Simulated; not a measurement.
In DFT-r²SCAN+D4 with PAW potentials, W in the bcc (W type) structure (Im-3m) relaxes to a = 3.162 Å.

Electronic character: metallic (no gap).

Measured, for comparison: a (Å) 3.160 [static lattice; 0 K; as given in Daniel Mejia-Rodriguez, S. B. Trickey, Physical review. B. (2018), arXiv:1807.09216] against 3.162. The calculation is for a static lattice.

The r²SCAN+D4 relaxation kept the symmetry of its start. The run is not spin-polarised. The pairwise dispersion correction was not fitted to metals. Spin–orbit coupling is left out wherever it is not named.

Potentials: the later of the program's two PAW sets.
